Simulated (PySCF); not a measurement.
**BNH4: a look at the electrons**

For BNH4, the scripts below measure its response to a uniform field, pull one bond apart with RHF, UHF and CASSCF and analyse its density (charges, bond critical points, surface potential).

Computed with PySCF 2.14.0. Level: levels as typed in each script, gas phase, geometry from GFN2-xTB.

### Step 1. The starting structure

SMILES `BN`, 6 atoms, charge 0, spin multiplicity 1.

Bond lengths: B1–N2 1.378 Å, B1–H3 1.172 Å, B1–H4 1.172 Å, N2–H5 1.007 Å, N2–H6 1.007 Å. Angles: N2–B1–H3 118.9°, N2–B1–H4 118.9°, H3–B1–H4 122.1°, B1–N2–H5 123.8°, B1–N2–H6 123.8°, H5–N2–H6 112.4°.

Geometry (Å):

```
B    -0.7740    0.0000    0.0000
N     0.6035    0.0000    0.0000
H    -1.3408    1.0253    0.0000
H    -1.3408   -1.0253    0.0000
H     1.1635   -0.8364    0.0000
H     1.1635    0.8365    0.0000
```

### Step 2. Response to an electric field (M06-2X/aug-cc-pvdz)

input.py

```python
import numpy as np
from pyscf import gto, scf, dft
from pyscf.scf import atom_ks, atom_hf
from scipy.linalg import block_diag

def solve(mol, dm0=None, hcore=None):
    mf = (dft.UKS if mol.spin else dft.RKS)(mol, xc='m062x')
    mf.grids.level = 3
    mf = mf.density_fit(auxbasis='def2-universal-jkfit')
    mf.conv_tol, mf.max_cycle = 1e-8, 80
    if hcore is not None:
        mf.get_hcore = lambda *args: hcore
    mf.kernel(dm0)
    if not mf.converged:
        mf = mf.newton().run(mf.mo_coeff, mf.mo_occ, max_cycle=30)
    assert mf.converged, 'SCF not converged'
    return mf

mol = gto.M(atom='''
B     -0.77403     0.00000     0.00000
N      0.60354     0.00000     0.00000
H     -1.34080     1.02531     0.00000
H     -1.34078    -1.02533     0.00000
H      1.16347    -0.83644     0.00000
H      1.16345     0.83647     0.00000
''', basis='aug-cc-pvdz', charge=0, spin=0, verbose=4)
field = np.array([-0.0, -0.0, -0.005])  # atomic units
mol.set_common_orig(mol.atom_charges() @ mol.atom_coords() / mol.atom_charges().sum())
mf = solve(mol)
out = dict(dm0=mf.make_rdm1(), d0=mf.dip_moment(unit='AU'), e0=mf.e_tot)
for name, sign in (('p', 1), ('m', -1)):
    h = mf.get_hcore() + sign * np.einsum('x,xij->ij', field, mol.intor('int1e_r'))
    mi = solve(mol, mf.make_rdm1(), h)
    out.update({'dm' + name: mi.make_rdm1(), 'd' + name: mi.dip_moment(unit='AU'), 'e' + name: mi.e_tot})
# spherically averaged free atoms, for the promolecule
atm = atom_ks.get_atm_nrks(mol, xc='m062x')
pro = block_diag(*[(atm[a[0]][2] * atm[a[0]][3]) @ atm[a[0]][2].T for a in mol._atom])
np.savez('result.npz', pro=pro, **out)
```

Run with:

```
> OMP_NUM_THREADS=1 python input.py
```

The log of the run:

```text
[ENV] PYSCF_TMPDIR <dir>
[ENV] PYSCF_MAX_MEMORY 1375
[INPUT] verbose = 4
[INPUT] num. atoms = 6
[INPUT] num. electrons = 16
[INPUT] charge = 0
[INPUT] spin (= nelec alpha-beta = 2S) = 0
[INPUT] symmetry False subgroup None
[INPUT] Mole.unit = angstrom
[INPUT] Symbol           X                Y                Z      unit          X                Y                Z       unit  Magmom
[INPUT]  1 B     -0.774030000000   0.000000000000   0.000000000000 AA   -1.462704712197   0.000000000000   0.000000000000 Bohr   0.0
[INPUT]  2 N      0.603540000000   0.000000000000   0.000000000000 AA    1.140525305220   0.000000000000   0.000000000000 Bohr   0.0
[INPUT]  3 H     -1.340800000000   1.025310000000   0.000000000000 AA   -2.533744787817   1.937555092778   0.000000000000 Bohr   0.0
[INPUT]  4 H     -1.340780000000  -1.025330000000   0.000000000000 AA   -2.533706993294  -1.937592887300   0.000000000000 Bohr   0.0
[INPUT]  5 H      1.163470000000  -0.836440000000   0.000000000000 AA    2.198639654148  -1.580642519631   0.000000000000 Bohr   0.0
[INPUT]  6 H      1.163450000000   0.836470000000   0.000000000000 AA    2.198601859625   1.580699211415   0.000000000000 Bohr   0.0

nuclear repulsion = 32.5348632300352
number of shells = 36
number of NR pGTOs = 114
number of NR cGTOs = 82
basis = aug-cc-pvdz
ecp = {}

******** <class 'pyscf.df.df_jk.DFRKS'> ********
method = DFRKS
initial guess = minao
damping factor = 0
level_shift factor = 0
DIIS = <class 'pyscf.scf.diis.CDIIS'>
diis_start_cycle = 1
diis_space = 8
diis_damp = 0
SCF conv_tol = 1e-08
SCF conv_tol_grad = None
SCF max_cycles = 80
direct_scf = False
XC library pyscf.dft.libxc version 7.0.0
    S. Lehtola, C. Steigemann, M. J.T. Oliveira, and M. A.L. Marques.,  SoftwareX 7, 1–5 (2018)
XC functionals = m062x
    Y. Zhao and D. G. Truhlar.,  Theor. Chem. Acc. 120, 215 (2008)
    Y. Zhao and D. G. Truhlar.,  Theor. Chem. Acc. 120, 215 (2008)
radial grids:
    Treutler-Ahlrichs [JCP 102, 346 (1995); DOI:10.1063/1.469408] (M4) radial grids

becke partition: Becke, JCP 88, 2547 (1988); DOI:10.1063/1.454033
pruning grids: <function nwchem_prune at 0xf52bc4a87600>
grids dens level: 3
symmetrized grids: False
atomic radii adjust function: <function treutler_atomic_radii_adjust at 0xf52bc4abc540>
small_rho_cutoff = 0
Set gradient conv threshold to 0.0001
Initial guess from minao.
tot grids = 67184
******** <class 'pyscf.df.df.DF'> ********
auxbasis = def2-universal-jkfit
init E= -82.0595471324126
  HOMO = -0.358568716828833  LUMO = -0.0410828260967278  gap/eV = 8.63923
cycle= 1 E= -81.9889239363294  delta_E= 0.0706  |g|= 0.251  |ddm|= 2.68
  HOMO = -0.327937604238023  LUMO = -0.00565027143026908  gap/eV = 8.76989
cycle= 2 E= -81.9971364148446  delta_E= -0.00821  |g|= 0.205  |ddm|= 0.467
  HOMO = -0.376490961839093  LUMO = -0.00601941935455219  gap/eV = 10.08104
cycle= 3 E= -82.0058908679708  delta_E= -0.00875  |g|= 0.04  |ddm|= 0.15
  HOMO = -0.368907446247977  LUMO = -0.00415548571333924  gap/eV = 9.92541
cycle= 4 E= -82.0062457524624  delta_E= -0.000355  |g|= 0.0115  |ddm|= 0.0424
  HOMO = -0.368422925964364  LUMO = -0.0043013955936555  gap/eV = 9.90825
cycle= 5 E= -82.0062821205538  delta_E= -3.64e-05  |g|= 0.000964  |ddm|= 0.0135
  HOMO = -0.368734210687109  LUMO = -0.00437008791092719  gap/eV = 9.91485
cycle= 6 E= -82.006282534133  delta_E= -4.14e-07  |g|= 0.000124  |ddm|= 0.00278
  HOMO = -0.368697149396268  LUMO = -0.00437118302626027  gap/eV = 9.91381
cycle= 7 E= -82.0062825418986  delta_E= -7.77e-09  |g|= 2.02e-05  |ddm|= 0.000408
  HOMO = -0.368695761504307  LUMO = -0.00437003380998169  gap/eV = 9.91381
Extra cycle  E= -82.0062825421172  delta_E= -2.19e-10  |g|= 1.01e-05  |ddm|= 0.000123
converged SCF energy = -82.0062825421172
Dipole moment(X, Y, Z, A.U.):  0.72720,  0.00002,  0.00000

******** <class 'pyscf.df.df_jk.DFRKS'> ********
method = DFRKS
initial guess = minao
damping factor = 0
level_shift factor = 0
DIIS = <class 'pyscf.scf.diis.CDIIS'>
diis_start_cycle = 1
diis_space = 8
diis_damp = 0
SCF conv_tol = 1e-08
SCF conv_tol_grad = None
SCF max_cycles = 80
direct_scf = False
XC library pyscf.dft.libxc version 7.0.0
    S. Lehtola, C. Steigemann, M. J.T. Oliveira, and M. A.L. Marques.,  SoftwareX 7, 1–5 (2018)
XC functionals = m062x
    Y. Zhao and D. G. Truhlar.,  Theor. Chem. Acc. 120, 215 (2008)
    Y. Zhao and D. G. Truhlar.,  Theor. Chem. Acc. 120, 215 (2008)
radial grids:
    Treutler-Ahlrichs [JCP 102, 346 (1995); DOI:10.1063/1.469408] (M4) radial grids

becke partition: Becke, JCP 88, 2547 (1988); DOI:10.1063/1.454033
pruning grids: <function nwchem_prune at 0xf52bc4a87600>
grids dens level: 3
symmetrized grids: False
atomic radii adjust function: <function treutler_atomic_radii_adjust at 0xf52bc4abc540>
small_rho_cutoff = 0
Overwritten attributes  get_hcore  of <class 'pyscf.df.df_jk.DFRKS'>
Set gradient conv threshold to 0.0001
tot grids = 67184
******** <class 'pyscf.df.df.DF'> ********
auxbasis = def2-universal-jkfit
init E= -82.0062825421172
  HOMO = -0.36872408567908  LUMO = -0.00951265107740884  gap/eV = 9.77464
cycle= 1 E= -82.0065288980089  delta_E= -0.000246  |g|= 0.00861  |ddm|= 0.0856
  HOMO = -0.36887547730169  LUMO = -0.00878203572911795  gap/eV = 9.79864
cycle= 2 E= -82.0065472163848  delta_E= -1.83e-05  |g|= 0.00319  |ddm|= 0.0106
  HOMO = -0.368777827869279  LUMO = -0.00885613411762876  gap/eV = 9.79397
cycle= 3 E= -82.0065498393279  delta_E= -2.62e-06  |g|= 0.000306  |ddm|= 0.003
  HOMO = -0.368868893881752  LUMO = -0.00883835257071208  gap/eV = 9.79693
cycle= 4 E= -82.0065498787511  delta_E= -3.94e-08  |g|= 0.000258  |ddm|= 0.000712
  HOMO = -0.368818190760104  LUMO = -0.0088307908839047  gap/eV = 9.79576
cycle= 5 E= -82.006549894002  delta_E= -1.53e-08  |g|= 3.18e-05  |ddm|= 0.000209
  HOMO = -0.368821580995802  LUMO = -0.00882980496964114  gap/eV = 9.79588
cycle= 6 E= -82.0065498944362  delta_E= -4.34e-10  |g|= 5.21e-06  |ddm|= 9.04e-05
  HOMO = -0.368821913683303  LUMO = -0.00882995837405964  gap/eV = 9.79588
Extra cycle  E= -82.0065498944496  delta_E= -1.34e-11  |g|= 1.92e-06  |ddm|= 1.55e-05
converged SCF energy = -82.0065498944496
Dipole moment(X, Y, Z, A.U.):  0.72722,  0.00002, -0.10699

******** <class 'pyscf.df.df_jk.DFRKS'> ********
method = DFRKS
initial guess = minao
damping factor = 0
level_shift factor = 0
DIIS = <class 'pyscf.scf.diis.CDIIS'>
diis_start_cycle = 1
diis_space = 8
diis_damp = 0
SCF conv_tol = 1e-08
SCF conv_tol_grad = None
SCF max_cycles = 80
direct_scf = False
XC library pyscf.dft.libxc version 7.0.0
    S. Lehtola, C. Steigemann, M. J.T. Oliveira, and M. A.L. Marques.,  SoftwareX 7, 1–5 (2018)
XC functionals = m062x
    Y. Zhao and D. G. Truhlar.,  Theor. Chem. Acc. 120, 215 (2008)
    Y. Zhao and D. G. Truhlar.,  Theor. Chem. Acc. 120, 215 (2008)
radial grids:
    Treutler-Ahlrichs [JCP 102, 346 (1995); DOI:10.1063/1.469408] (M4) radial grids

becke partition: Becke, JCP 88, 2547 (1988); DOI:10.1063/1.454033
pruning grids: <function nwchem_prune at 0xf52bc4a87600>
grids dens level: 3
symmetrized grids: False
atomic radii adjust function: <function treutler_atomic_radii_adjust at 0xf52bc4abc540>
small_rho_cutoff = 0
Set gradient conv threshold to 0.0001
tot grids = 67184
******** <class 'pyscf.df.df.DF'> ********
auxbasis = def2-universal-jkfit
init E= -82.0062825421172
  HOMO = -0.36872408567908  LUMO = -0.00951265107740884  gap/eV = 9.77464
cycle= 1 E= -82.0065288980089  delta_E= -0.000246  |g|= 0.00861  |ddm|= 0.0856
  HOMO = -0.368875477301692  LUMO = -0.00878203572911485  gap/eV = 9.79864
cycle= 2 E= -82.0065472163852  delta_E= -1.83e-05  |g|= 0.00319  |ddm|= 0.0106
  HOMO = -0.368777827869276  LUMO = -0.00885613411762742  gap/eV = 9.79397
cycle= 3 E= -82.0065498393277  delta_E= -2.62e-06  |g|= 0.000306  |ddm|= 0.003
  HOMO = -0.368868893881756  LUMO = -0.00883835257072185  gap/eV = 9.79693
cycle= 4 E= -82.0065498787506  delta_E= -3.94e-08  |g|= 0.000258  |ddm|= 0.000712
  HOMO = -0.368818190760105  LUMO = -0.0088307908839087  gap/eV = 9.79576
cycle= 5 E= -82.0065498940022  delta_E= -1.53e-08  |g|= 3.18e-05  |ddm|= 0.000209
  HOMO = -0.368821580995803  LUMO = -0.00882980496963448  gap/eV = 9.79588
cycle= 6 E= -82.0065498944358  delta_E= -4.34e-10  |g|= 5.21e-06  |ddm|= 9.04e-05
  HOMO = -0.368821913683302  LUMO = -0.00882995837405787  gap/eV = 9.79588
Extra cycle  E= -82.0065498944487  delta_E= -1.29e-11  |g|= 1.92e-06  |ddm|= 1.55e-05
converged SCF energy = -82.0065498944487
Dipole moment(X, Y, Z, A.U.):  0.72722,  0.00002,  0.10699
Spherically averaged atomic KS for {'N', 'H', 'B'}

******** <class 'pyscf.scf.atom_ks.AtomSphAverageRKS'> ********
method = AtomSphAverageRKS
initial guess = vsap
damping factor = 0
level_shift factor = 0
diis_start_cycle = 1
diis_space = 12
SCF conv_tol = 1e-09
SCF conv_tol_grad = None
SCF max_cycles = 50
direct_scf = True
direct_scf_tol = 1e-13
XC library pyscf.dft.libxc version 7.0.0
    S. Lehtola, C. Steigemann, M. J.T. Oliveira, and M. A.L. Marques.,  SoftwareX 7, 1–5 (2018)
XC functionals = m062x
    Y. Zhao and D. G. Truhlar.,  Theor. Chem. Acc. 120, 215 (2008)
    Y. Zhao and D. G. Truhlar.,  Theor. Chem. Acc. 120, 215 (2008)
radial grids:
    Treutler-Ahlrichs [JCP 102, 346 (1995); DOI:10.1063/1.469408] (M4) radial grids

becke partition: Becke, JCP 88, 2547 (1988); DOI:10.1063/1.454033
pruning grids: <function nwchem_prune at 0xf52bc4a87600>
grids dens level: 3
symmetrized grids: False
atomic radii adjust function: <function treutler_atomic_radii_adjust at 0xf52bc4abc540>
User specified grid scheme (100, 434)
small_rho_cutoff = 0
Set gradient conv threshold to 3.16228e-05
tot grids = 24752
init E= 7.96262907805873
cycle= 1 E= 7.959926735001  delta_E= -0.0027  |g|=    0  |ddm|= 0.101
cycle= 2 E= 7.95954903049378  delta_E= -0.000378  |g|=    0  |ddm|= 0.0721
cycle= 3 E= 7.95943789888546  delta_E= -0.000111  |g|=    0  |ddm|= 0.0324
cycle= 4 E= 7.95941307674371  delta_E= -2.48e-05  |g|=    0  |ddm|= 0.017
cycle= 5 E= 7.95940500042027  delta_E= -8.08e-06  |g|=    0  |ddm|= 0.0084
cycle= 6 E= 7.95940371317953  delta_E= -1.29e-06  |g|=    0  |ddm|= 0.00396
cycle= 7 E= 7.95940322241117  delta_E= -4.91e-07  |g|=    0  |ddm|= 0.00198
cycle= 8 E= 7.95940315975005  delta_E= -6.27e-08  |g|=    0  |ddm|= 0.000874
cycle= 9 E= 7.9594031357634  delta_E= -2.4e-08  |g|=    0  |ddm|= 0.000437
cycle= 10 E= 7.95940313271377  delta_E= -3.05e-09  |g|=    0  |ddm|= 0.000193
cycle= 11 E= 7.95940313136495  delta_E= -1.35e-09  |g|=    0  |ddm|= 5.81e-05
cycle= 12 E= 7.95940313133325  delta_E= -3.17e-11  |g|=    0  |ddm|= 7.49e-06
Extra cycle  E= 7.95940313133073  delta_E= -2.52e-12  |g|=    0  |ddm|= 5.58e-06
Atomic HF for atom  B  converged. SCF energy = 7.95940313133073

******** <class 'pyscf.scf.atom_ks.AtomSphAverageRKS'> ********
method = AtomSphAverageRKS
initial guess = vsap
damping factor = 0
level_shift factor = 0
diis_start_cycle = 1
diis_space = 12
SCF conv_tol = 1e-09
SCF conv_tol_grad = None
SCF max_cycles = 50
direct_scf = True
direct_scf_tol = 1e-13
XC library pyscf.dft.libxc version 7.0.0
    S. Lehtola, C. Steigemann, M. J.T. Oliveira, and M. A.L. Marques.,  SoftwareX 7, 1–5 (2018)
XC functionals = m062x
    Y. Zhao and D. G. Truhlar.,  Theor. Chem. Acc. 120, 215 (2008)
    Y. Zhao and D. G. Truhlar.,  Theor. Chem. Acc. 120, 215 (2008)
radial grids:
    Treutler-Ahlrichs [JCP 102, 346 (1995); DOI:10.1063/1.469408] (M4) radial grids

becke partition: Becke, JCP 88, 2547 (1988); DOI:10.1063/1.454033
pruning grids: <function nwchem_prune at 0xf52bc4a87600>
grids dens level: 3
symmetrized grids: False
atomic radii adjust function: <function treutler_atomic_radii_adjust at 0xf52bc4abc540>
User specified grid scheme (100, 434)
small_rho_cutoff = 0
Set gradient conv threshold to 3.16228e-05
tot grids = 24536
init E= -21.7316988361452
cycle= 1 E= -21.7402247359015  delta_E= -0.00853  |g|=    0  |ddm|= 0.29
cycle= 2 E= -21.7428824555911  delta_E= -0.00266  |g|=    0  |ddm|= 0.201
cycle= 3 E= -21.7476800074868  delta_E= -0.0048  |g|=    0  |ddm|= 0.102
cycle= 4 E= -21.7477122695141  delta_E= -3.23e-05  |g|=    0  |ddm|= 0.021
cycle= 5 E= -21.7477630639304  delta_E= -5.08e-05  |g|=    0  |ddm|= 0.0106
cycle= 6 E= -21.7477634490115  delta_E= -3.85e-07  |g|=    0  |ddm|= 0.00229
cycle= 7 E= -21.7477640483676  delta_E= -5.99e-07  |g|=    0  |ddm|= 0.00116
cycle= 8 E= -21.7477640529241  delta_E= -4.56e-09  |g|=    0  |ddm|= 0.00025
cycle= 9 E= -21.7477640600839  delta_E= -7.16e-09  |g|=    0  |ddm|= 9.95e-05
cycle= 10 E= -21.7477640600438  delta_E= 4.02e-11  |g|=    0  |ddm|= 2.45e-05
Extra cycle  E= -21.7477640600863  delta_E= -4.25e-11  |g|=    0  |ddm|= 2.42e-05
Atomic HF for atom  N  converged. SCF energy = -21.7477640600863

******** <class 'pyscf.scf.atom_ks.AtomSphAverageRKS'> ********
method = AtomSphAverageRKS
initial guess = vsap
damping factor = 0
level_shift factor = 0
diis_start_cycle = 1
diis_space = 12
SCF conv_tol = 1e-09
SCF conv_tol_grad = None
SCF max_cycles = 50
direct_scf = True
direct_scf_tol = 1e-13
XC library pyscf.dft.libxc version 7.0.0
    S. Lehtola, C. Steigemann, M. J.T. Oliveira, and M. A.L. Marques.,  SoftwareX 7, 1–5 (2018)
XC functionals = m062x
    Y. Zhao and D. G. Truhlar.,  Theor. Chem. Acc. 120, 215 (2008)
    Y. Zhao and D. G. Truhlar.,  Theor. Chem. Acc. 120, 215 (2008)
radial grids:
    Treutler-Ahlrichs [JCP 102, 346 (1995); DOI:10.1063/1.469408] (M4) radial grids

becke partition: Becke, JCP 88, 2547 (1988); DOI:10.1063/1.454033
pruning grids: <function nwchem_prune at 0xf52bc4a87600>
grids dens level: 3
symmetrized grids: False
atomic radii adjust function: <function treutler_atomic_radii_adjust at 0xf52bc4abc540>
User specified grid scheme (100, 434)
small_rho_cutoff = 0
Set gradient conv threshold to 3.16228e-05
tot grids = 26240
init E= 32.1348405302642
cycle= 1 E= 32.1196511389876  delta_E= -0.0152  |g|=    0  |ddm|= 0.258
cycle= 2 E= 32.1192594775997  delta_E= -0.000392  |g|=    0  |ddm|= 0.0473
cycle= 3 E= 32.1192562046323  delta_E= -3.27e-06  |g|=    0  |ddm|= 0.00358
cycle= 4 E= 32.1192561722634  delta_E= -3.24e-08  |g|=    0  |ddm|= 0.000418
cycle= 5 E= 32.1192561719481  delta_E= -3.15e-10  |g|=    0  |ddm|= 3.48e-05
Extra cycle  E= 32.1192561719451  delta_E= -3.08e-12  |g|=    0  |ddm|= 3.93e-06
Atomic HF for atom  H  converged. SCF energy = 32.1192561719451
```

Wall time 17 s (1 thread of Arm Neoverse V1, shared host); peak memory 0.4 GiB.

The free atoms at the end serve only for the promolecule density; their printed energies are not used.

### Step 3. What the saved matrices give

Change of the density in a field of 0.26 V/Å.

The induced dipole is 0.27 D (along the field); α along this axis, from the fields in both directions, is 21 bohr³ (3.2 Å³).

(Part 1 of 3 ends here.)
